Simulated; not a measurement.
**AlHO (singlet): correlated methods under varied settings at distance Al1–O2 = 1.271 Å**

Aim: run AlHO (singlet) at one geometry under a spread of methods and options, and see what each costs and gives.

Program: an electronic-structure code, Gaussian basis. Level of theory: the settings change from run to run. These are calculated values, not measurements.

43 further runs of the same task are left out: 21 for a known fault of the program, 16 that didn't finish, 6 set aside as unsound or not needed.

### Step 1. What is computed

The geometry derives from a PBE0/def2-TZVP stationary point (not a proven minimum). One bond is set to the value named and the two fragments are kept rigid.

3 atoms, charge 0, spin multiplicity 1.

Atoms are counted from 1 here; the program's logs count them from 0.

Bond lengths: Al1–O2 1.271 Å, Al1–H3 1.568 Å. Angles: O2–Al1–H3 180.0°.

As a file:

```
Al    0.0000    0.0000   -0.0991
O     0.0000    0.0000   -1.3701
H     0.0000    0.0000    1.4692
```

### Step 2. CCSDT(Q)/B/STO-3G

File in.yaml:

```yaml
crystal:
  periodic: [false, false, false]
  atoms:
    - {symbol: Al, position_ang: [0.000000, 0.000000, -0.099112]}
    - {symbol: O, position_ang: [0.000000, 0.000000, -1.370112]}
    - {symbol: H, position_ang: [0.000000, 0.000000, 1.469223]}
basis:
  gaussian: {orbitals: STO-3G}
magnetization: {spin_polarized: true, initial_magnetization: 0}
hamiltonian: {xc: {name: r2SCAN}}
correlation: {method: ccsdt_q_b, electrons: all}
accuracy: high
scf: {lower_state_search: off}
```

Launch:

```console
$ dft run in.yaml --threads 1 --pin off --events-out ev --progress --plain --max-ram 2393MiB
```

What it wrote (excerpt; [...] marks lines left out):

```text
Functional definition: r2SCAN
  name "r2SCAN"
  cite "Furness, Kaplan, Ning, Perdew & Sun, J. Phys. Chem. Lett. 11, 8208 (2020) doi:10.1021/acs.jpclett.0c02405"
  cite "Furness, Kaplan, Ning, Perdew & Sun, J. Phys. Chem. Lett. 11, 9248 (2020) doi:10.1021/acs.jpclett.0c03077"
  parent r2scan
[...]
251 factors; integrals over basis functions are off by at most 2.1e-8 eV
[...]
mean field -8544.15535282 eV, -313.9919177798 hartree, gradient 2.1e-9 eV, S^2 0.000000; 0 other end points of the search recorded, 0 dependent functions left out
reference -8522.03885549 eV, -313.1791514939 hartree; 11, 11 occupied and 4, 4 virtual orbitals, 251 factors
second order -3.19800214 eV of doubles, -0.39094754 eV of singles
cycle   1  -2.81441136 eV  change    7.1e-1 eV  update   1.8e-1
[...]
cycle  23  -3.66079848 eV  change  -8.9e-10 eV  update  6.3e-10
perturbative correction 0.01296305 eV, 0.0004763832 hartree
Total energy: -8525.68669092 eV, -313.3132069734 hartree
Checks for a lower state left out: stability, starts, cluster_reference, orbital_swaps, neighbouring_geometries, increment
```

Wall time 13 s (1 thread of Arm Neoverse V1, shared host); peak memory 0.49 GiB.

From the report: ⟨S²⟩ of the determinant 0.000 (pure singlet: 0.00); correlation -3.6478 eV; T1 0.007; largest double amplitude 0.10. The orbitals are Kohn-Sham ones, so correlation energy and T1 don't compare with those on Hartree-Fock orbitals.

### Step 3. MRCISD+Q(relaxed)(4,3)/def2-SVP

File in.yaml:

```yaml
crystal:
  periodic: [false, false, false]
  atoms:
    - {symbol: Al, position_ang: [0.000000, 0.000000, -0.099112]}
    - {symbol: O, position_ang: [0.000000, 0.000000, -1.370112]}
    - {symbol: H, position_ang: [0.000000, 0.000000, 1.469223]}
basis:
  gaussian: {orbitals: def2-SVP}
correlation: {method: fic_mrcisd_q_relaxed, electrons: valence, active_space: {window: {electrons: 4, orbitals: 3}}}
accuracy: high
```

The command is unchanged.

What it wrote (excerpt; [...] marks lines left out):

```text
Functional definition: HF
  name "HF"
  cite "Fock, Z. Phys. 61, 126 (1930) doi:10.1007/BF01340294"
  parent pbe
[...]
643 factors; integrals over basis functions are off by at most 3.7e-9 eV
[...]
mean field -8626.43345974 eV, -317.0155824388 hartree, gradient 3.0e-8 eV, S^2 0.000000; 0 other end points of the search recorded, 0 dependent functions left out
reference -8626.43345974 eV, -317.0155824388 hartree; 11, 11 occupied and 26, 26 virtual orbitals, 643 factors
state -8626.90086932 eV, -317.0327594240 hartree
contracted CI cycle   1: correlation 0.00000000 eV, 0.0000000000 hartree, residual 2.57e1 eV
contracted CI cycle   2: correlation -5.59373518 eV, -0.2055659764 hartree, residual 5.37e0 eV
contracted CI cycle   3: correlation -5.92202803 eV, -0.2176305160 hartree, residual 1.73e0 eV
contracted CI cycle   4: correlation -5.96262758 eV, -0.2191225221 hartree, residual 6.81e-1 eV
[...]
contracted CI cycle  13: correlation -5.97151901 eV, -0.2194492761 hartree, residual 7.02e-4 eV
contracted CI cycle  14: correlation -5.97151902 eV, -0.2194492764 hartree, residual 3.49e-4 eV
contracted CI cycle  15: correlation -5.97151902 eV, -0.2194492764 hartree, residual 1.58e-4 eV
contracted CI cycle  16: correlation -5.97151902 eV, -0.2194492765 hartree, residual 6.84e-5 eV
contracted CI cycle  17: correlation -5.97151902 eV, -0.2194492765 hartree, residual 2.95e-5 eV
contracted CI cycle  18: correlation -5.97151902 eV, -0.2194492765 hartree, residual 1.38e-5 eV
contracted CI cycle  19: correlation -5.97151902 eV, -0.2194492765 hartree, residual 5.82e-6 eV
contracted CI cycle  20: correlation -5.97151902 eV, -0.2194492765 hartree, residual 2.46e-6 eV
contracted CI cycle  21: correlation -5.97151902 eV, -0.2194492765 hartree, residual 8.90e-7 eV
state -8626.90086932 eV, -317.0327594240 hartree; corrected -8633.33178996 eV, -317.2690913986 hartree
Total energy: -8633.33178996 eV, -317.2690913986 hartree
```

Wall time 2.6 s (1 thread of Arm Neoverse V1, shared host).

From the report: 9 determinants; active occupations 2.00, 1.98, 0.02.

### Step 4. CISD/STO-3G

File in.yaml:

```yaml
crystal:
  periodic: [false, false, false]
  atoms:
    - {symbol: Al, position_ang: [0.000000, 0.000000, -0.099112]}
    - {symbol: O, position_ang: [0.000000, 0.000000, -1.370112]}
    - {symbol: H, position_ang: [0.000000, 0.000000, 1.469223]}
basis:
  gaussian: {orbitals: STO-3G, fitting: {mean_field: def2-universal-jkfit}}
correlation: {active_space: {ras: {orbitals: [5, 0, 4], electrons: 10, max_holes: 2, max_particles: 2}, fixed_orbitals: true}}
```

The command is unchanged.

What it wrote:

```text
Functional definition: HF
  name "HF"
  cite "Fock, Z. Phys. 61, 126 (1930) doi:10.1007/BF01340294"
  parent pbe
  exchange = exact_x
  correlation = 0
223 factors; integrals over basis functions are off by at most 7.0e-3 eV
mean field evaluation 1: about -8517.7031 eV, gradient 3.2e1 eV
mean field evaluation 2: about -8519.2579 eV, gradient 3.3e1 eV
mean field evaluation 4: about -8522.4004 eV, gradient 6.1e-1 eV
mean field evaluation 8: about -8522.4056 eV, gradient 1.0e-6 eV
mean field -8522.40555359 eV, -313.1926274005 hartree, gradient 1.0e-6 eV, S^2 0.000000; 0 other end points of the search recorded, 0 dependent functions left out
reference -8522.40555359 eV, -313.1926274005 hartree; 11, 11 occupied and 4, 4 virtual orbitals, 223 factors
state -8525.21390429 eV, -313.2958323852 hartree
Total energy: -8525.21390429 eV, -313.2958323852 hartree
```

Wall time 0.09 s (1 thread of Arm Neoverse V1, shared host).

From the report: 167 determinants.

### Step 5. MRCISD+Q(relaxed)(2,6)/6-31G

File in.yaml:

```yaml
crystal:
  periodic: [false, false, false]
  atoms:
    - {symbol: Al, position_ang: [0.000000, 0.000000, -0.099112]}
    - {symbol: O, position_ang: [0.000000, 0.000000, -1.370112]}
    - {symbol: H, position_ang: [0.000000, 0.000000, 1.469223]}
basis:
  gaussian: {orbitals: 6-31G}
hamiltonian: {pseudopotentials: {relativity: scalar}}
correlation: {method: fic_mrcisd_q_relaxed, electrons: valence, active_space: {window: {electrons: 2, orbitals: 6}, states: [{multiplicity: 1, weights: [0.5, 1, 1]}]}}
```

The command is unchanged.

What it wrote (excerpt; [...] marks lines left out):

```text
Functional definition: HF
  name "HF"
  cite "Fock, Z. Phys. 61, 126 (1930) doi:10.1007/BF01340294"
  parent pbe
[...]
442 factors; integrals over basis functions are off by at most 9.6e-8 eV
[...]
mean field -8639.58307542 eV, -317.4988219018 hartree, gradient 1.1e-6 eV, S^2 0.000000; 0 other end points of the search recorded, 0 dependent functions left out
reference -8639.58307542 eV, -317.4988219018 hartree; 11, 11 occupied and 13, 13 virtual orbitals, 442 factors
state -8638.92184890 eV, -317.4745222756 hartree
state -8635.19617918 eV, -317.3376064388 hartree
state -8634.96949755 eV, -317.3292760424 hartree
contracted CI cycle   1: correlation 0.00000000 eV, 0.0000000000 hartree, residual 1.83e1 eV
contracted CI cycle   2: correlation -4.32035910 eV, -0.1587702684 hartree, residual 4.49e0 eV
[...]
contracted CI cycle   8: correlation -3.30035141 eV, -0.1212856773 hartree, residual 7.55e-2 eV
contracted CI cycle   9: correlation -3.30050957 eV, -0.1212914894 hartree, residual 4.05e-2 eV
contracted CI cycle  10: correlation -3.30055472 eV, -0.1212931489 hartree, residual 2.05e-2 eV
contracted CI cycle  11: correlation -3.30056363 eV, -0.1212934761 hartree, residual 1.21e-2 eV
contracted CI cycle  12: correlation -3.30056534 eV, -0.1212935392 hartree, residual 7.33e-3 eV
contracted CI cycle  13: correlation -3.30056652 eV, -0.1212935825 hartree, residual 3.50e-3 eV
contracted CI cycle  14: correlation -3.30056752 eV, -0.1212936190 hartree, residual 1.16e-2 eV
contracted CI cycle  15: correlation -3.30056663 eV, -0.1212935866 hartree, residual 2.12e-3 eV
contracted CI cycle  16: correlation -3.30056672 eV, -0.1212935897 hartree, residual 7.97e-4 eV
state -8634.96949755 eV, -317.3292760424 hartree; corrected -8638.53345342 eV, -317.4602490048 hartree
Total energy: -8639.84902942 eV, -317.5085955313 hartree
Relativity: scalar
```

Run time: 3.1 s. Hardware: 1 thread of Arm Neoverse V1, shared host.

From the report: 36 determinants; active occupations (of the averaged states) 1.18, 0.40, 0.40, 0.03, 0.00, 0.00.

### Step 6. BCCD on RHF/6-31G

File in.yaml:

```yaml
crystal:
  periodic: [false, false, false]
  atoms:
    - {symbol: Al, position_ang: [0.000000, 0.000000, -0.099112]}
    - {symbol: O, position_ang: [0.000000, 0.000000, -1.370112]}
    - {symbol: H, position_ang: [0.000000, 0.000000, 1.469223]}
basis:
  gaussian: {orbitals: 6-31G}
magnetization: {spin_polarized: false}
correlation: {method: bccd, electrons: outside_noble_gas}
```

Launched as before.

What it wrote (excerpt; [...] marks lines left out):

```text
Functional definition: HF
  name "HF"
  cite "Fock, Z. Phys. 61, 126 (1930) doi:10.1007/BF01340294"
  parent pbe
[...]
250 factors; integrals over basis functions are off by at most 1.0e-4 eV
[...]
mean field -8627.43376042 eV, -317.0523428108 hartree, gradient 9.7e-7 eV, S^2 0.000000; 0 other end points of the search recorded, 0 dependent functions left out
6 core orbitals not correlated: weight in the atoms' cores, before any rotation towards them, 0.998 or more for the frozen orbitals, at most 0.001 for the correlated occupied ones
reference -8627.43376042 eV, -317.0523428108 hartree; 5, 5 occupied and 13, 13 virtual orbitals, 250 factors
second order -4.57580383 eV of doubles, -0.00000000 eV of singles
cycle   1  -4.23264839 eV  change    3.4e-1 eV  update   1.2e-1
[...]
cycle  11  -4.58965747 eV  change    3.8e-6 eV  update   6.0e-6
Total energy: -8632.02341789 eV, -317.2210096118 hartree
```

Wall time 0.24 s (1 thread of Arm Neoverse V1, shared host).

From the report: correlation -4.5897 eV; largest double amplitude 0.05.

### Step 7. NEVPT4(SD)(4,7)/6-31G

Edit in.yaml of step 6 so:

```diff
@@ -8,3 +8,3 @@
   gaussian: {orbitals: 6-31G}
-magnetization: {spin_polarized: false}
-correlation: {method: bccd, electrons: outside_noble_gas}
+correlation: {method: fic_nevpt4_sd, electrons: outside_noble_gas, active_space: {window: {electrons: 4, orbitals: 7}}}
+scf: {lower_state_search: light}
```

The command is unchanged.

What it wrote:

```text
Functional definition: HF
  name "HF"
  cite "Fock, Z. Phys. 61, 126 (1930) doi:10.1007/BF01340294"
  parent pbe
  exchange = exact_x
  correlation = 0
250 factors; integrals over basis functions are off by at most 1.0e-4 eV
mean field evaluation 1: about -8620.7603 eV, gradient 5.5e1 eV
mean field evaluation 2: about -8620.7878 eV, gradient 5.5e1 eV
mean field evaluation 4: about -8627.3807 eV, gradient 3.0e0 eV
mean field evaluation 8: about -8627.4338 eV, gradient 2.2e-3 eV
mean field -8627.43376042 eV, -317.0523428108 hartree, gradient 9.7e-7 eV, S^2 0.000000; 0 other end points of the search recorded, 0 dependent functions left out
reference -8627.43376042 eV, -317.0523428108 hartree; 11, 11 occupied and 13, 13 virtual orbitals, 250 factors
state -8629.21847573 eV, -317.1179298885 hartree
state -8629.21847573 eV, -317.1179298885 hartree; corrected -8632.09018331 eV, -317.2234631957 hartree
Total energy: -8632.09018331 eV, -317.2234631957 hartree
```

It took 2.4 s on 1 thread of Arm Neoverse V1, shared host.

From the report: 135 determinants; active occupations 1.96, 1.96, 0.04, 0.04, 0.00, 0.00, 0.00.

### Step 8. BCCD(T) on RHF/6-31G

Edit in.yaml of step 7 so:

```diff
@@ -8,3 +8,3 @@
   gaussian: {orbitals: 6-31G}
-correlation: {method: fic_nevpt4_sd, electrons: outside_noble_gas, active_space: {window: {electrons: 4, orbitals: 7}}}
-scf: {lower_state_search: light}
+magnetization: {spin_polarized: false}
+correlation: {method: bccd_t, electrons: valence, diis_vectors: 1}
```

Same command.

What it wrote (excerpt; [...] marks lines left out):

```text
Functional definition: HF
  name "HF"
  cite "Fock, Z. Phys. 61, 126 (1930) doi:10.1007/BF01340294"
  parent pbe
[...]
250 factors; integrals over basis functions are off by at most 1.0e-4 eV
[...]
mean field -8627.43376042 eV, -317.0523428108 hartree, gradient 9.7e-7 eV, S^2 0.000000; 0 other end points of the search recorded, 0 dependent functions left out
6 core orbitals not correlated: weight in the atoms' cores, before any rotation towards them, 0.998 or more for the frozen orbitals, at most 0.001 for the correlated occupied ones
reference -8627.43376042 eV, -317.0523428108 hartree; 5, 5 occupied and 13, 13 virtual orbitals, 250 factors
second order -4.57580383 eV of doubles, -0.00000000 eV of singles
cycle   1  -4.23264839 eV  change    3.4e-1 eV  update   1.2e-1
[...]
cycle  15  -4.58966637 eV  change    7.0e-6 eV  update   5.9e-6
perturbative correction -0.20786384 eV, -0.0076388552 hartree
Total energy: -8632.23129063 eV, -317.2286487940 hartree
```

Run time: 0.24 s. Hardware: 1 thread of Arm Neoverse V1, shared host.

From the report: correlation -4.7975 eV; largest double amplitude 0.05.

### Step 9. MRCISD+Q(relaxed)(10,6)/6-31G

Edit in.yaml of step 8 so:

```diff
@@ -8,3 +8,2 @@
   gaussian: {orbitals: 6-31G}
-magnetization: {spin_polarized: false}
-correlation: {method: bccd_t, electrons: valence, diis_vectors: 1}
+correlation: {method: fic_mrcisd_q_relaxed, electrons: outside_noble_gas, active_space: {window: {electrons: 10, orbitals: 6}}}
```

Launched as before.

What it wrote (excerpt; [...] marks lines left out):

```text
Functional definition: HF
  name "HF"
  cite "Fock, Z. Phys. 61, 126 (1930) doi:10.1007/BF01340294"
  parent pbe
[...]
250 factors; integrals over basis functions are off by at most 1.0e-4 eV
[...]
mean field -8627.43376042 eV, -317.0523428108 hartree, gradient 9.7e-7 eV, S^2 0.000000; 0 other end points of the search recorded, 0 dependent functions left out
reference -8627.43376042 eV, -317.0523428108 hartree; 11, 11 occupied and 13, 13 virtual orbitals, 250 factors
state -8627.94521019 eV, -317.0711382431 hartree
contracted CI cycle   1: correlation 0.00000000 eV, 0.0000000000 hartree, residual 1.79e1 eV
contracted CI cycle   2: correlation -3.51077109 eV, -0.1290184579 hartree, residual 5.11e0 eV
contracted CI cycle   3: correlation -3.87077434 eV, -0.1422483335 hartree, residual 2.04e0 eV
contracted CI cycle   4: correlation -3.94700856 eV, -0.1450498893 hartree, residual 6.98e-1 eV
[...]
contracted CI cycle   5: correlation -3.99922945 eV, -0.1469689716 hartree, residual 2.70e-1 eV
contracted CI cycle   6: correlation -4.00058066 eV, -0.1470186276 hartree, residual 1.29e-1 eV
contracted CI cycle   7: correlation -4.00093060 eV, -0.1470314878 hartree, residual 6.99e-2 eV
contracted CI cycle   8: correlation -4.00104875 eV, -0.1470358297 hartree, residual 4.05e-2 eV
contracted CI cycle   9: correlation -4.00108139 eV, -0.1470370290 hartree, residual 1.89e-2 eV
contracted CI cycle  10: correlation -4.00108760 eV, -0.1470372571 hartree, residual 6.91e-3 eV
contracted CI cycle  11: correlation -4.00108829 eV, -0.1470372824 hartree, residual 2.27e-3 eV
contracted CI cycle  12: correlation -4.00108838 eV, -0.1470372858 hartree, residual 7.62e-4 eV
state -8627.87186161 eV, -317.0684427325 hartree; corrected -8632.13700285 eV, -317.2251837822 hartree
state -8627.94521019 eV, -317.0711382431 hartree; corrected -8632.19025879 eV, -317.2271409017 hartree
Total energy: -8632.19025879 eV, -317.2271409017 hartree
```

It took 1.2 s on 1 thread of Arm Neoverse V1, shared host.

From the report: 14 determinants; active occupations 2.00, 2.00, 2.00, 2.00, 1.97, 0.03.

### Step 10. NEVPT2(6,4)/6-31G

Edit in.yaml of step 9 so:

```diff
@@ -8,2 +8,3 @@
   gaussian: {orbitals: 6-31G}
-correlation: {method: fic_mrcisd_q_relaxed, electrons: outside_noble_gas, active_space: {window: {electrons: 10, orbitals: 6}}}
+correlation: {method: sc_nevpt2, electrons: outside_noble_gas, active_space: {window: {electrons: 6, orbitals: 4}, states: [{multiplicity: 1, weights: [0.5, 0.5, 1, 1]}, {multiplicity: 3, weights: [1]}]}}
+output: {forces: true}
```

Same command.

What it wrote (excerpt; [...] marks lines left out):

```text
Functional definition: HF
  name "HF"
  cite "Fock, Z. Phys. 61, 126 (1930) doi:10.1007/BF01340294"
  parent pbe
[...]
442 factors; integrals over basis functions are off by at most 9.6e-8 eV
[...]
mean field -8627.43384993 eV, -317.0523461003 hartree, gradient 1.1e-6 eV, S^2 0.000000; 0 other end points of the search recorded, 0 dependent functions left out
reference -8627.43384993 eV, -317.0523461003 hartree; 11, 11 occupied and 13, 13 virtual orbitals, 442 factors
state -8625.64312941 eV, -316.9865383350 hartree
state -8622.25129377 eV, -316.8618906742 hartree
state -8622.17661596 eV, -316.8591463154 hartree
state -8622.17661596 eV, -316.8591463154 hartree
state -8625.64312941 eV, -316.9865383350 hartree; corrected -8631.77383339 eV, -317.2118375508 hartree
state -8622.25129377 eV, -316.8618906742 hartree; corrected -8627.45159523 eV, -317.0529982279 hartree
state -8622.17661596 eV, -316.8591463154 hartree; corrected -8624.95653532 eV, -316.9613064677 hartree
state -8622.17661596 eV, -316.8591463154 hartree; corrected -8624.95653532 eV, -316.9613064677 hartree
state -8623.44549417 eV, -316.9057767293 hartree
state -8623.44549417 eV, -316.9057767293 hartree; corrected -8626.46423359 eV, -317.0167133569 hartree
[...]
Total energy: -8626.49750464 eV, -317.0179360454 hartree
Atom 0 at     0.000000     0.000000    -0.099112 Å, force    -0.000000    -0.000000    43.082259 eV/Å
Atom 1 at     0.000000     0.000000    -1.370112 Å, force     0.000000     0.000000   -44.994103 eV/Å
Atom 2 at     0.000000     0.000000     1.469223 Å, force     0.000000     0.000000     1.911844 eV/Å
Dipole moment:     0.000000     0.000000     0.212740 e Å
```

Wall time 0.69 s (1 thread of Arm Neoverse V1, shared host).

From the report: 6 determinants; active occupations (of the averaged states) 1.75, 1.75, 1.62, 0.88.

### Step 11. All runs side by side

Where basis and cores are those of an earlier FCI/6-31G run (-8632.2559 eV), and the state is the same kind, the miss against it is given.

| level | correlated | functions | energy (eV) | from FCI (meV) | time |
| --- | --- | --- | --- | --- | --- |
| CCSDT(Q)/B/STO-3G (on r2SCAN orbitals) | all | 15 | -8525.6867 |  | 13 s |
| MRCISD+Q(relaxed)(4,3)/def2-SVP | valence | 37 | -8633.3318 |  | 2.6 s |
| CISD/STO-3G | valence | 15 | -8525.2139 |  | 0.09 s |
| MRCISD+Q(relaxed)(2,6)/6-31G (mean of several states, relativity set) | valence | 24 | -8639.8490 |  | 3.1 s |
| BCCD on RHF/6-31G | outside noble gas | 24 | -8632.0234 | 232.4 | 0.24 s |
| NEVPT4(SD)(4,7)/6-31G | outside noble gas | 24 | -8632.0902 | 165.7 | 2.4 s |
| BCCD(T) on RHF/6-31G | valence | 24 | -8632.2313 | 24.6 | 0.24 s |
| MRCISD+Q(relaxed)(10,6)/6-31G | outside noble gas | 24 | -8632.1903 | 65.6 | 1.2 s |
| NEVPT2(6,4)/6-31G (mean of several states) | outside noble gas | 24 | -8626.4975 |  | 0.69 s |

### Step 12. Results

```
quantity                                         value
    runs                                             9
quickest                           CISD/STO-3G, 0.09 s
 slowest  CCSDT(Q)/B/STO-3G (on r2SCAN orbitals), 13 s
```

**Reading.** Total energies in different bases, with other cores or another treatment of relativity can't be set against each other. CCSDT(Q)/B/STO-3G (on r2SCAN orbitals) took 139 times as long as CISD/STO-3G; the jobs differ in more than the method. Among the correlated runs with a miss given, it spans +25 to +232 meV.
